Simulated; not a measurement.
# AlH4+ (singlet): one geometry, many settings at scale of all distances = 1.962

What do other methods and options give for AlH4+ (singlet) at this geometry, and how long do they take?

Program: an electronic-structure code, Gaussian basis. Level of theory: the settings change from run to run. These are calculated values, not measurements.

17 further runs of the same task are left out: 6 for a known fault of the program, 10 that didn't finish, 1 set aside as unsound or not needed.

### Step 1. The geometry

The geometry derives from a PBE0/def2-TZVP stationary point (not a proven minimum). All distances are scaled together.

5 atoms, charge 1, spin multiplicity 1.

Atoms are counted from 1 here; the program's logs count them from 0.

No contacts short enough for the rule that draws bonds.

### Step 2. BCCD/cc-pVDZ

File in.yaml:

```yaml
crystal:
  periodic: [false, false, false]
  atoms:
    - {symbol: Al, position_ang: [0.000000, 0.000000, -0.232731]}
    - {symbol: H, position_ang: [0.000000, -0.754962, 3.771809]}
    - {symbol: H, position_ang: [0.000000, 0.754966, 3.771809]}
    - {symbol: H, position_ang: [0.000000, 3.015466, -0.656822]}
    - {symbol: H, position_ang: [0.000000, -3.015467, -0.656819]}
basis:
  gaussian: {orbitals: cc-pVDZ}
total_charge: 1
magnetization: {spin_polarized: false}
hamiltonian: {xc: {name: PBE0}}
correlation: {method: bccd, electrons: outside_noble_gas}
output: {forces: true}
```

The run is started by

```sh
$ dft run in.yaml --threads 1 --pin off --events-out ev --progress --plain --max-ram 2393MiB
```

Log (excerpt; [...] marks lines left out):

```text
Functional definition: PBE0
  name "PBE0"
  cite "Adamo & Barone, J. Chem. Phys. 110, 6158 (1999) doi:10.1063/1.478522"
  cite "Perdew, Burke & Ernzerhof, Phys. Rev. Lett. 77, 3865 (1996) doi:10.1103/PhysRevLett.77.3865"
  parent pbe
[...]
353 factors; integrals over basis functions are off by at most 1.4e-3 eV
[...]
mean field -6639.64387140 eV, -244.0024117619 hartree, gradient 4.3e-6 eV, S^2 0.000000; 0 other end points of the search recorded, 0 dependent functions left out; unrestricted orbitals would lower it
unrestricted determinant -6631.12504390 eV, -243.6893506255 hartree, S^2 1.5943
5 core orbitals not correlated: weight in the atoms' cores, before any rotation towards them, 1.000 or more for the frozen orbitals, at most 0.000 for the correlated occupied ones
reference -6625.46876769 eV, -243.4814863085 hartree; 3, 3 occupied and 30, 30 virtual orbitals, 353 factors
second order -5.61965277 eV of doubles, -0.21261469 eV of singles
cycle   1  -3.85409898 eV  change    -1.3e0 eV  update   1.6e-1
[...]
cycle  26  -7.75204298 eV  change   -1.0e-6 eV  update   3.2e-7
WARN: these amplitudes may be one of several solutions (largest doubles amplitude 0.89, level shift 10.77 eV)
[...]
Total energy: -6633.22081067 eV, -243.7663686335 hartree
Atom 0 at     0.000000     0.000000    -0.232731 Å, force    -0.000000     0.000000     0.041113 eV/Å
Atom 1 at     0.000000    -0.754962     3.771809 Å, force    -0.000000     3.466436    -0.021068 eV/Å
Atom 2 at     0.000000     0.754966     3.771809 Å, force    -0.000000    -3.466436    -0.021068 eV/Å
Atom 3 at     0.000000     3.015466    -0.656822 Å, force    -0.000000     0.005272     0.000511 eV/Å
Atom 4 at     0.000000    -3.015467    -0.656819 Å, force     0.000000    -0.005272     0.000511 eV/Å
Dipole moment:    -0.000000    -0.000000    -0.391397 e Å
```

Wall time 1.6 s (1 thread of Arm Neoverse V2, shared host).

From the report: correlation -7.7520 eV; largest double amplitude 0.89. The report flags that the cluster equations may have other roots.

### Step 3. MP2 on UHF/6-31++G**

in.yaml: that of step 2 with these lines changed.

```diff
@@ -9,7 +9,5 @@
 basis:
-  gaussian: {orbitals: cc-pVDZ}
+  gaussian: {orbitals: "6-31++G**"}
 total_charge: 1
-magnetization: {spin_polarized: false}
-hamiltonian: {xc: {name: PBE0}}
-correlation: {method: bccd, electrons: outside_noble_gas}
-output: {forces: true}
+magnetization: {spin_polarized: true, initial_magnetization: 0}
+correlation: {method: mp2, electrons: outside_noble_gas}
```

The command is unchanged.

Log (excerpt; [...] marks lines left out):

```text
Functional definition: HF
  name "HF"
  cite "Fock, Z. Phys. 61, 126 (1930) doi:10.1007/BF01340294"
  parent pbe
[...]
402 factors; integrals over basis functions are off by at most 1.1e-3 eV
[...]
mean field -6630.64166078 eV, -243.6715866231 hartree, gradient 1.8e-6 eV, S^2 1.594734; 23 other end points of the search recorded, 0 dependent functions left out
5 core orbitals not correlated: weight in the atoms' cores, before any rotation towards them, 1.000 or more for the frozen orbitals, at most 0.000 for the correlated occupied ones
reference -6630.64166078 eV, -243.6715866231 hartree; 3, 3 occupied and 39, 39 virtual orbitals, 402 factors
second order -0.94624446 eV of doubles, -0.00000000 eV of singles
Total energy: -6631.58790523 eV, -243.7063604656 hartree
```

Wall time 1.1 s (1 thread of Arm Neoverse V2, shared host).

From the report: ⟨S²⟩ of the determinant 1.595 (pure singlet: 0.00). The determinant is far from a pure spin state, so its energy mixes those of several spin states (harmless only where they are near-degenerate, as at dissociation).

### Step 4. CASSCF(4,3)/6-31G

in.yaml: that of step 3 with these lines changed.

```diff
@@ -9,5 +9,4 @@
 basis:
-  gaussian: {orbitals: "6-31++G**"}
+  gaussian: {orbitals: 6-31G}
 total_charge: 1
-magnetization: {spin_polarized: true, initial_magnetization: 0}
-correlation: {method: mp2, electrons: outside_noble_gas}
+correlation: {active_space: {window: {electrons: 4, orbitals: 3}}}
```

Same command.

Log:

```text
Functional definition: HF
  name "HF"
  cite "Fock, Z. Phys. 61, 126 (1930) doi:10.1007/BF01340294"
  parent pbe
  exchange = exact_x
  correlation = 0
266 factors; integrals over basis functions are off by at most 5.1e-4 eV
mean field evaluation 1: about -6624.8796 eV, gradient 3.8e0 eV
mean field evaluation 2: about -6624.8785 eV, gradient 3.8e0 eV
mean field evaluation 4: about -6625.1714 eV, gradient 7.5e-1 eV
mean field evaluation 8: about -6625.1880 eV, gradient 5.8e-4 eV
mean field -6625.18798730 eV, -243.4711678197 hartree, gradient 5.2e-6 eV, S^2 0.000000; 0 other end points of the search recorded, 0 dependent functions left out
reference -6625.18798730 eV, -243.4711678197 hartree; 8, 8 occupied and 13, 13 virtual orbitals, 266 factors
state -6629.98715146 eV, -243.6475338495 hartree
Total energy: -6629.98715146 eV, -243.6475338495 hartree
```

Run time: 0.15 s. Hardware: 1 thread of Arm Neoverse V2, shared host.

From the report: 9 determinants; active occupations 2.00, 1.08, 0.92.

### Step 5. CCSD(T) on RHF/6-31G*

in.yaml: that of step 4 with these lines changed.

```diff
@@ -9,4 +9,5 @@
 basis:
-  gaussian: {orbitals: 6-31G}
+  gaussian: {orbitals: "6-31G*", fitting: {mean_field: def2-universal-jkfit}}
 total_charge: 1
-correlation: {active_space: {window: {electrons: 4, orbitals: 3}}}
+magnetization: {spin_polarized: false}
+correlation: {method: ccsd_t, electrons: all}
```

Same command.

Log (excerpt; [...] marks lines left out):

```text
Functional definition: HF
  name "HF"
  cite "Fock, Z. Phys. 61, 126 (1930) doi:10.1007/BF01340294"
  parent pbe
[...]
200 factors; integrals over basis functions are off by at most 1.7e-1 eV
[...]
mean field -6625.22480865 eV, -243.4725209791 hartree, gradient 7.2e-7 eV, S^2 0.000000; 1 other end points of the search recorded, 0 dependent functions left out; unrestricted orbitals would lower it
[...]
determinant -6625.22480865 eV, -243.4725209791 hartree, with singles and doubles -6631.34677228 eV, -243.6974989929 hartree
determinant -6622.88392004 eV, -243.3864949094 hartree, with singles and doubles -6631.19009278 eV, -243.6917411277 hartree
determinant -6625.22480865 eV, -243.4725209791 hartree, with singles and doubles -6632.80309638 eV, -243.7510179166 hartree
determinant -6622.88392004 eV, -243.3864949094 hartree, with singles and doubles -6632.87170155 eV, -243.7535391099 hartree
[...]
unrestricted determinant -6630.58985191 eV, -243.6696826826 hartree, S^2 1.6075
reference -6622.88392005 eV, -243.3864949098 hartree; 8, 8 occupied and 19, 19 virtual orbitals, 200 factors
second order -12.01571059 eV of doubles, -0.00000000 eV of singles
cycle   1  -4.40440342 eV  change    -1.8e0 eV  update   2.0e-1
[...]
cycle  21  -9.98777649 eV  change    3.9e-7 eV  update   2.6e-6
perturbative correction -0.05470611 eV, -0.0020104125 hartree
WARN: these amplitudes may be one of several solutions (largest doubles amplitude 1.06, level shift 14.65 eV)
Total energy: -6632.92640265 eV, -243.7555493384 hartree
```

It took 0.81 s on 1 thread of Arm Neoverse V2, shared host.

From the report: correlation -10.0425 eV; T1 0.034; largest double amplitude 1.06. The report flags that the cluster equations may have other roots.

### Step 6. CCSD(T) on UHF/def2-SVPD

in.yaml: that of step 5 with these lines changed.

```diff
@@ -9,5 +9,5 @@
 basis:
-  gaussian: {orbitals: "6-31G*", fitting: {mean_field: def2-universal-jkfit}}
+  gaussian: {orbitals: def2-SVPD}
 total_charge: 1
-magnetization: {spin_polarized: false}
-correlation: {method: ccsd_t, electrons: all}
+magnetization: {spin_polarized: true, initial_magnetization: 0}
+correlation: {method: ccsd_t, electrons: valence}
```

The command is unchanged.

Log (excerpt; [...] marks lines left out):

```text
Functional definition: HF
  name "HF"
  cite "Fock, Z. Phys. 61, 126 (1930) doi:10.1007/BF01340294"
  parent pbe
[...]
531 factors; integrals over basis functions are off by at most 6.4e-4 eV
[...]
mean field -6628.93302971 eV, -243.6087955895 hartree, gradient 2.0e-6 eV, S^2 1.590712; 22 other end points of the search recorded, 0 dependent functions left out
determinant -6628.93302971 eV, -243.6087955895 hartree, with singles and doubles -6631.07353706 eV, -243.6874577838 hartree
determinant -6628.93214451 eV, -243.6087630593 hartree, with singles and doubles -6631.07305268 eV, -243.6874399834 hartree
determinant -6627.26413966 eV, -243.5474650116 hartree, with singles and doubles -6628.40542513 eV, -243.5894064790 hartree
determinant -6625.71214386 eV, -243.4904302177 hartree, with singles and doubles -6626.71542737 eV, -243.5273002069 hartree
[...]
determinant -6628.93214451 eV, -243.6087630593 hartree, with singles and doubles -6631.16130547 eV, -243.6906832136 hartree
determinant -6628.43689451 eV, -243.5905629572 hartree, with singles and doubles -6631.18165192 eV, -243.6914309318 hartree
determinant -6623.67482315 eV, -243.4155600629 hartree, with singles and doubles -6629.75815524 eV, -243.6391183937 hartree
5 core orbitals not correlated: weight in the atoms' cores, before any rotation towards them, 1.000 or more for the frozen orbitals, at most 0.000 for the correlated occupied ones
reference -6628.93302971 eV, -243.6087955895 hartree; 3, 3 occupied and 48, 48 virtual orbitals, 531 factors
second order -1.01364813 eV of doubles, -0.00000000 eV of singles
cycle   1  -2.22825773 eV  change    1.2e-6 eV  update   2.3e-6
[...]
cycle   5  -2.22824717 eV  change    2.3e-6 eV  update   7.5e-7
perturbative correction -0.00655853 eV, -0.0002410216 hartree
Total energy: -6631.16783540 eV, -243.6909231841 hartree
```

It took 6 s on 1 thread of Arm Neoverse V2, shared host.

From the report: ⟨S²⟩ of the determinant 1.591 (pure singlet: 0.00); correlation -2.2348 eV; T1 0.125; largest double amplitude 0.09. The determinant is far from a pure spin state, so its energy mixes those of several spin states (harmless only where they are near-degenerate, as at dissociation).

### Step 7. CASSCF(4,8)/cc-pVDZ

in.yaml: that of step 6 with these lines changed.

```diff
@@ -9,5 +9,6 @@
 basis:
-  gaussian: {orbitals: def2-SVPD}
+  gaussian: {orbitals: cc-pVDZ}
 total_charge: 1
-magnetization: {spin_polarized: true, initial_magnetization: 0}
-correlation: {method: ccsd_t, electrons: valence}
+correlation: {active_space: {window: {electrons: 4, orbitals: 8}}}
+scf: {lower_state_search: off}
+output: {forces: true}
```

Launched as before.

Log (excerpt; [...] marks lines left out):

```text
Functional definition: HF
  name "HF"
  cite "Fock, Z. Phys. 61, 126 (1930) doi:10.1007/BF01340294"
  parent pbe
[...]
353 factors; integrals over basis functions are off by at most 1.4e-3 eV
[...]
mean field -6625.81070332 eV, -243.4940522114 hartree, gradient 2.6e-6 eV, S^2 0.000000; 0 other end points of the search recorded, 0 dependent functions left out
reference -6625.81070332 eV, -243.4940522114 hartree; 8, 8 occupied and 30, 30 virtual orbitals, 353 factors
state -6632.18382732 eV, -243.7282601985 hartree
[...]
Total energy: -6632.18382732 eV, -243.7282601985 hartree
Atom 0 at     0.000000     0.000000    -0.232731 Å, force     0.000000    -0.000000     0.035772 eV/Å
Atom 1 at     0.000000    -0.754962     3.771809 Å, force     0.000000     3.426483    -0.016852 eV/Å
Atom 2 at     0.000000     0.754966     3.771809 Å, force    -0.000000    -3.426483    -0.016852 eV/Å
Atom 3 at     0.000000     3.015466    -0.656822 Å, force     0.000000     0.014922    -0.001034 eV/Å
Atom 4 at     0.000000    -3.015467    -0.656819 Å, force     0.000000    -0.014922    -0.001034 eV/Å
Dipole moment:    -0.000000     0.000000    -0.391646 e Å
Checks for a lower state left out: stability, starts, cluster_reference, orbital_swaps, neighbouring_geometries, increment
```

Run time: 0.99 s. Hardware: 1 thread of Arm Neoverse V2, shared host.

From the report: 784 determinants; active occupations 1.82, 1.08, 0.92, 0.18, 0.00, 0.00, 0.00, 0.00.

### Step 8. BCCD(T) on RHF/aug-cc-pVDZ

in.yaml: that of step 7 with these lines changed.

```diff
@@ -9,6 +9,6 @@
 basis:
-  gaussian: {orbitals: cc-pVDZ}
+  gaussian: {orbitals: aug-cc-pVDZ}
 total_charge: 1
-correlation: {active_space: {window: {electrons: 4, orbitals: 8}}}
-scf: {lower_state_search: off}
-output: {forces: true}
+magnetization: {spin_polarized: false}
+correlation: {method: bccd_t, electrons: valence}
+scf: {lower_state_search: full}
```

Launched as before.

Log (excerpt; [...] marks lines left out):

```text
Functional definition: HF
  name "HF"
  cite "Fock, Z. Phys. 61, 126 (1930) doi:10.1007/BF01340294"
  parent pbe
[...]
608 factors; integrals over basis functions are off by at most 9.2e-4 eV
[...]
mean field -6625.93804884 eV, -243.4987320728 hartree, gradient 1.9e-6 eV, S^2 0.000000; 1 other end points of the search recorded, 0 dependent functions left out; unrestricted orbitals would lower it
determinant -6625.93804884 eV, -243.4987320728 hartree, with singles and doubles -6632.02266732 eV, -243.7223376775 hartree
determinant -6623.75676100 eV, -243.4185712233 hartree, with singles and doubles -6631.75023147 eV, -243.7123258448 hartree
determinant -6625.93804884 eV, -243.4987320728 hartree, with singles and doubles -6633.37366382 eV, -243.7719858832 hartree
determinant -6623.75676100 eV, -243.4185712233 hartree, with singles and doubles -6633.43528529 eV, -243.7742504306 hartree
[...]
unrestricted determinant -6631.20628694 eV, -243.6923362520 hartree, S^2 1.5864
5 core orbitals not correlated: weight in the atoms' cores, before any rotation towards them, 1.000 or more for the frozen orbitals, at most 0.000 for the correlated occupied ones
reference -6623.75676103 eV, -243.4185712243 hartree; 3, 3 occupied and 55, 55 virtual orbitals, 608 factors
second order -11.24825890 eV of doubles, -0.00000000 eV of singles
cycle   1  -9.87014700 eV  change   -1.9e-1 eV  update   2.5e-2
[...]
cycle  16  -9.67867135 eV  change    5.1e-7 eV  update   1.3e-7
perturbative correction -0.10454846 eV, -0.0038420851 hartree
WARN: these amplitudes may be one of several solutions (largest doubles amplitude 1.04, level shift 14.06 eV)
Total energy: -6633.53998085 eV, -243.7780979212 hartree
```

Run time: 4.2 s. Hardware: 1 thread of Arm Neoverse V2, shared host.

From the report: correlation -9.7832 eV; largest double amplitude 1.04. The report flags that the cluster equations may have other roots.

### Step 9. CASCI(4,3)/cc-pVDZ

in.yaml: that of step 8 with these lines changed.

```diff
@@ -9,6 +9,4 @@
 basis:
-  gaussian: {orbitals: aug-cc-pVDZ}
+  gaussian: {orbitals: cc-pVDZ, point_charges: [{charge: 0.50, position_ang: [4.615, -0.440, -0.600]}]}
 total_charge: 1
-magnetization: {spin_polarized: false}
-correlation: {method: bccd_t, electrons: valence}
-scf: {lower_state_search: full}
+correlation: {active_space: {window: {electrons: 4, orbitals: 3}, fixed_orbitals: true, states: [{multiplicity: 1, weights: [1, 1, 0.5, 0.5]}, {multiplicity: 3, weights: [1]}]}}
```

Launched as before.

Log:

```text
Functional definition: HF
  name "HF"
  cite "Fock, Z. Phys. 61, 126 (1930) doi:10.1007/BF01340294"
  parent pbe
  exchange = exact_x
  correlation = 0
650 factors; integrals over basis functions are off by at most 2.3e-7 eV
mean field evaluation 1: about -6623.9959 eV, gradient 4.5e0 eV
mean field evaluation 2: about -6623.9957 eV, gradient 4.5e0 eV
mean field evaluation 4: about -6624.2769 eV, gradient 2.0e0 eV
mean field evaluation 8: about -6624.3487 eV, gradient 3.0e-4 eV
mean field -6624.34872389 eV, -243.4403254581 hartree, gradient 1.5e-6 eV, S^2 0.000000; 0 other end points of the search recorded, 0 dependent functions left out
reference -6624.34872389 eV, -243.4403254581 hartree; 8, 8 occupied and 30, 30 virtual orbitals, 650 factors
state -6627.38045184 eV, -243.5517394054 hartree
state -6620.79093459 eV, -243.3095791129 hartree
state -6619.55116070 eV, -243.2640182628 hartree
state -6619.11352525 eV, -243.2479354566 hartree
state -6627.33101788 eV, -243.5499227409 hartree
Total energy: -6623.70868682 eV, -243.4168045297 hartree
```

Run time: 0.21 s. Hardware: 1 thread of Arm Neoverse V2, shared host.

From the report: 9 determinants; active occupations (of the averaged states) 1.65, 1.33, 1.02.

### Step 10. MP2 on RHF/6-31G*

File in.yaml:

```yaml
crystal:
  periodic: [false, false, false]
  atoms:
    - {symbol: Al, position_ang: [0.000000, 0.000000, -0.232731]}
    - {symbol: H, position_ang: [0.000000, -0.754962, 3.771809]}
    - {symbol: H, position_ang: [0.000000, 0.754966, 3.771809]}
    - {symbol: H, position_ang: [0.000000, 3.015466, -0.656822]}
    - {symbol: H, position_ang: [0.000000, -3.015467, -0.656819]}
basis:
  gaussian: {orbitals: "6-31G*"}
total_charge: 1
magnetization: {spin_polarized: false}
correlation: {method: mp2, electrons: outside_noble_gas}
```

Launched as before.

Log (excerpt; [...] marks lines left out):

```text
Functional definition: HF
  name "HF"
  cite "Fock, Z. Phys. 61, 126 (1930) doi:10.1007/BF01340294"
  parent pbe
[...]
297 factors; integrals over basis functions are off by at most 5.0e-4 eV
[...]
mean field -6625.22213276 eV, -243.4724226420 hartree, gradient 2.5e-6 eV, S^2 0.000000; 0 other end points of the search recorded, 0 dependent functions left out; unrestricted orbitals would lower it
[...]
unrestricted determinant -6630.58809892 eV, -243.6696182612 hartree, S^2 1.6070
5 core orbitals not correlated: weight in the atoms' cores, before any rotation towards them, 1.000 or more for the frozen orbitals, at most 0.000 for the correlated occupied ones
reference -6625.22213276 eV, -243.4724226420 hartree; 3, 3 occupied and 19, 19 virtual orbitals, 297 factors
second order -3.96083819 eV of doubles, -0.00000000 eV of singles
WARN: the method's energy lies above the unrestricted determinant's, so it is not that of the lowest state
Total energy: -6629.18297095 eV, -243.6179807607 hartree
```

Wall time 0.12 s (1 thread of Arm Neoverse V2, shared host).

The report marks this result as in doubt.

### Step 11. The runs in one table

Where basis and cores are those of an earlier FCI/cc-pVDZ run (-6633.3101 eV), and the state is the same kind, the miss against it is given. † marks a result that the program doubts.

| level | correlated | functions | energy (eV) | from FCI (meV) | time |
| --- | --- | --- | --- | --- | --- |
| BCCD/cc-pVDZ (on PBE0 orbitals) † | outside noble gas | 38 | -6633.2208 | 89.3 | 1.6 s |
| MP2 on UHF/6-31++G** | outside noble gas | 47 | -6631.5879 |  | 1.1 s |
| CASSCF(4,3)/6-31G |  | 21 | -6629.9872 |  | 0.15 s |
| CCSD(T) on RHF/6-31G* † | all | 27 | -6632.9264 |  | 0.81 s |
| CCSD(T) on UHF/def2-SVPD | valence | 56 | -6631.1678 |  | 6 s |
| CASSCF(4,8)/cc-pVDZ |  | 38 | -6632.1838 | 1126.3 | 0.99 s |
| BCCD(T) on RHF/aug-cc-pVDZ † | valence | 63 | -6633.5400 |  | 4.2 s |
| CASCI(4,3)/cc-pVDZ (mean of several states, beside a point charge) |  | 38 | -6623.7087 |  | 0.21 s |
| MP2 on RHF/6-31G* † | outside noble gas | 27 | -6629.1830 |  | 0.12 s |

### Step 12. Outcome

| quantity | value |
| --- | --- |
| runs | 9 |
| quickest | MP2 on RHF/6-31G* †, 0.12 s |
| slowest | CCSD(T) on UHF/def2-SVPD, 6 s |

What this shows: Total energies in different bases, with other cores or another treatment of relativity can't be set against each other. CCSD(T) on UHF/def2-SVPD took 50 times as long as MP2 on RHF/6-31G* †; the jobs differ in more than the method. Hartree-Fock, CASSCF and CASCI lack dynamic correlation by design. Cores frozen from Kohn-Sham orbitals shift the total energy.
